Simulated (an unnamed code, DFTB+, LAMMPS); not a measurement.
**How well does each level of theory give the elastic constant C12 of hcp Co?**

Reference value: 165 GPa (measured, temperature not stated, no zero-point or thermal correction; as tabulated in Steinle-Neumann et al. (1999), arXiv:cond-mat/9904431).

Problem. Put these levels in order of the elastic constant C12 that they give for hcp Co, smallest first: GFN1-xTB (DFTB+), LDA (unnamed code), Lennard-Jones jacobson2022 (LAMMPS), PBE (unnamed code).

Solution. GFN1-xTB (144 GPa), PBE (169 GPa), LDA (206 GPa), Lennard-Jones jacobson2022 (391 GPa)

Unless a cell is named, each level is at its own relaxed cell (Lennard-Jones jacobson2022 10.91, GFN1-xTB 10.35, LDA 10.01, PBE 10.86 Å³/atom).

Differences against the reference: Lennard-Jones jacobson2022 +137 %, GFN1-xTB -12.7 %, LDA +25 %, PBE +2.4 %.

The reference has no zero-point or thermal correction, while the calculations are for a static lattice, so the differences are not the levels' errors alone. Spin-polarised runs: LDA (parallel moments), PBE (parallel moments). GFN1-xTB was run without spin polarisation, so its value is for non-magnetic Co, though real hcp Co is ferromagnetic; the method was fitted mainly to molecules. Each level is taken at its own relaxed cell. The unnamed code's density-functional and Hartree–Fock values are scalar-relativistic unless marked +SOC, with PAW data made under PBE.

Empirical potentials (Lennard-Jones jacobson2022) are fitted to chosen data, which need not cover the solid at hand: agreement can be built in, and what lay outside the fit can be far off.

Differences are worked out from the printed values.
